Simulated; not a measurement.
**bcc Ta**

Method: PBE0-D3(BJ) (PAW).

Numerical settings: plane-wave cutoff 460 eV, 14×14×14 k mesh, Fermi–Dirac smearing 0.05 eV, scalar-relativistic PAW data made under PBE.

Cell: relaxed at this level.

```
Item                       Result
------------------  -------------
volume per atom     17.45 Å³/atom
bulk modulus B0           216 GPa
lattice constant a        3.268 Å
```

Measured, for comparison: equilibrium volume per atom 17.95 Å³/atom, lattice constant a 3.299 Å (static lattice: zero-point anharmonic expansion removed; as tabulated in Mejia-Rodriguez and Trickey (2018), arXiv:1807.09216); bulk modulus 198 GPa (corrected for temperature and zero-point phonon effects, our sources range from 194 to 203; as tabulated in Levämäki et al. (2014), arXiv:1402.3671). Computed (rounded) less measured: equilibrium volume per atom -2.8 %, bulk modulus +9 % (+6 % to +11 % over the range), lattice constant a -0.9 %.

Spin–orbit coupling is not included.

Computed values are for the static lattice.

Cost on a shared machine: around 40 core-minutes (rough).
